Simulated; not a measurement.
# C2H3N: geometry optimisation in Python

Wanted for C2H3N: a geometry optimisation.

Computed with an electronic-structure code, driven from Python. Level of theory: PBE0+D4/def2-SVP.

## 1. The system

Bond lengths: C1–C2 1.462 Å, C2–N3 1.160 Å, C1–H4 1.094 Å, C1–H5 1.094 Å, C1–H6 1.094 Å. Angles: C1–C2–N3 180.0°, C2–C1–H4 110.8°, C2–C1–H5 110.8°, C2–C1–H6 110.8°, H4–C1–H5 108.1°, H4–C1–H6 108.1°, H5–C1–H6 108.1°.

The script holds or builds the structure itself.

## 2. The script

Input file opt_c2h3n.py:

```python
'''Minimum-energy structure of C2H3N.'''

import itertools
import warnings

import dft as az
from ase.data import atomic_numbers, covalent_radii
import numpy as np

params = {
    'basis': 'def2-SVP',
    'xc': 'PBE0',
    'dispersion': 'd4',
}

GEOMETRY = '''
C    -0.48620    0.00370   -0.00800
C     0.97540   -0.00750    0.01610
N     2.13550   -0.01640    0.03530
H    -0.86960   -0.75910   -0.69220
H    -0.89300   -0.19730    0.98750
H    -0.86210    0.97650   -0.33870
'''

warnings.simplefilter('ignore', az.DeckWarning)

mol = az.Crystal.molecule()
for line in GEOMETRY.strip().splitlines():
    symbol, *xyz = line.split()
    mol = mol.atom(symbol, [float(v) for v in xyz])

calculation = (
    mol.calculation()
    .basis(gaussian=params['basis'])
    .functional(params['xc'], dispersion=params['dispersion'])
)
symbols = [site.symbol for site in mol.cartesian_sites]
start = np.array([site.position_ang for site in mol.cartesian_sites], dtype=float)
def progress(event):
    if event['event'] == 'relax_step':
        row = event['data']
        print(f'step {row["step"]:3d}  E = {row["lagrangian_ev"]:.6f} eV  largest force component {row["allowed_force_max_ev_ang"]:.4f} eV/A')


data = calculation.relax(force_tolerance=0.01).session().plan().execute(on_event=progress).report
end = np.array(data['positions_ang'])

print(f'E = {data["free_energy_ev"]:.6f} eV = {data["free_energy_ev"] / 27.211386246:.7f} Ha')
print('converged:', data['converged'], ' doubts:', data['published_state_doubts'] or 'none')

# pairs closer than 1.2 times the sum of covalent radii, before or after
radius = [covalent_radii[atomic_numbers[s]] for s in symbols]
span = lambda where, i, j: np.linalg.norm(where[i] - where[j])
bonded = [(i, j) for i, j in itertools.combinations(range(len(symbols)), 2) if min(span(start, i, j), span(end, i, j)) < 1.2 * (radius[i] + radius[j])]
print('pair        before    after (A)')
for i, j in bonded:
    print(f'{symbols[i]}{i}-{symbols[j]}{j}'.ljust(10), f'{span(start, i, j):8.4f} {span(end, i, j):8.4f}')
```

## 3. What the engine is handed

The package turns the script's settings into the engine's input:

```yaml
crystal:
  periodic: [false, false, false]
  atoms:
    - { symbol: C, position_ang: [-0.4862, 0.0037, -0.008] }
    - { symbol: C, position_ang: [0.9754, -0.0075, 0.0161] }
    - { symbol: "N", position_ang: [2.1355, -0.0164, 0.0353] }
    - { symbol: H, position_ang: [-0.8696, -0.7591, -0.6922] }
    - { symbol: H, position_ang: [-0.893, -0.1973, 0.9875] }
    - { symbol: H, position_ang: [-0.8621, 0.9765, -0.3387] }
basis:
  gaussian:
    orbitals: def2-SVP
hamiltonian:
  xc: pbe0
  dispersion: d4
relax:
  f_tol: 0.01
```

## 4. Launch

Started as:

```
> python opt_c2h3n.py
```

Q: Predict the main results. Wanted: total energy; dipole moment; moves of the relaxation; energy gained; last largest force component.

**Answer**, as computed:

| quantity | value |
| --- | --- |
| total energy | -3605.3451 eV |
| dipole moment | 3.83 D |
| moves of the relaxation | 2 |
| energy gained | 0.005 eV |
| last largest force component | 0.0097 eV/Å |

**Reading.** After 2 moves the largest shift is 0.013 Å. A measured dipole moment of C2H3N is 3.92197 D (quoted in “Electric Dipole Moments from Stark Effect in Supersonic Expansion: n-Propanol, n-Butanol, and n-Butyl Cyanide”, 2023, pmc:9961461); the calculated 3.83 D misses it by -2.4 %. 3 values of this kind are on record in papers (3.919 to 3.922 D); this one was drawn at random among those near their median, those with a stated uncertainty first. The end point is the stationary point reached from this start; no frequency run checks that it is a minimum, and the basis set is modest.

**Sources of the measured values.**

The values are for the free molecule in the gas phase, and each $\pm$ is one standard deviation. The rotational lines were measured on low-pressure vapour in absorption cells [1][2].

For the main isotopologue, the ground-state constant $B_0$ is $9198.899134 \pm 0.000011$ MHz [1] or $9198.899167 \pm 0.000011$ MHz [2]. The two differ by three times the quoted error, which is immaterial for a calculation. The axial constant $A_0$ is 158099 MHz [2].

$B_0$ is averaged over zero-point motion, whereas an optimised geometry gives the equilibrium constant $B_e$. One part of the difference can be read from experiment: exciting the CCN bend $\nu_8$ raises $B$ by $27.530277 \pm 0.000049$ MHz [2]. As this mode is doubly degenerate, its zero-point motion alone lifts $B_0$ by about 28 MHz to first order. The other modes contribute too, so this is not the whole correction.

Isotopic substitution tests the geometry atom by atom. $B_0$ is 9194.349983 MHz for CH$_3$$^{13}$CN, 8933.309412 MHz for $^{13}$CH$_3$CN and 8922.038611 MHz for CH$_3$C$^{15}$N, all to better than 0.0001 MHz [1]. The nitrile carbon lies close to the centre of mass, so replacing it changes $B_0$ by only 4.55 MHz, against 265.59 MHz for the methyl carbon. The asymmetric top CH$_2$DCN has $A_0 = 121074.677 \pm 0.020$, $B_0 = 8759.19794 \pm 0.00023$ and $C_0 = 8608.54255 \pm 0.00024$ MHz, in Watson's S reduction [1].

The $^{14}$N quadrupole coupling $eQq$ along the symmetry axis is $-4.22324 \pm 0.0011$ MHz [1] or $-4.22308 \pm 0.0011$ MHz [2]. The fit in [1] relies on earlier hyperfine data, so the closeness of the two values should not be read as independent confirmation. To compare it with a computed field gradient, a value for the nuclear quadrupole moment must be chosen.

The bend $\nu_8$ lies at $365.024365 \pm 0.000009$ cm$^{-1}$ [2]. Its overtone is split into an $l=0$ level at $716.75042 \pm 0.00013$ cm$^{-1}$ and an $l=2$ level at $739.148225 \pm 0.000056$ cm$^{-1}$ [2]. A harmonic calculation places both at exactly twice the fundamental; the measured levels lie about 13 cm$^{-1}$ below and 9 cm$^{-1}$ above that point, so the splitting of 22.40 cm$^{-1}$ tests only an anharmonic treatment. The CC stretch $\nu_4$ at 920.290 cm$^{-1}$ and the CH$_3$ rock $\nu_7$ at 1041.855 cm$^{-1}$ are quoted from earlier work [2]. These two are anharmonic fundamentals, so computed harmonic frequencies should come out somewhat higher.

Sources

[1] "Rotational spectra of isotopic species of methyl cyanide, CH$_3$CN, in their ground vibrational states up to terahertz frequencies" (2009, arXiv:0910.3111)
[2] "Rotational spectroscopy as a tool to investigate interactions between vibrational polyads in symmetric top molecules: low-lying states $v_8 \le 2$ of methyl cyanide, CH$_3$CN" (2015, arXiv:1502.06867)

“Electric Dipole Moments from Stark Effect in Supersonic Expansion: n-Propanol, n-Butanol, and n-Butyl Cyanide”, 2023, pmc:9961461 quotes, for the gas of C2H3N: dipole moment 3.92197 ± 0.00013 D.

Of two timed runs behind this (inputs of 6 atoms), the shorter needed 4.8 s of wall time and the longer 5.4 s, on one thread of Arm Neoverse V1. The hosts were shared, and the program was a development build.
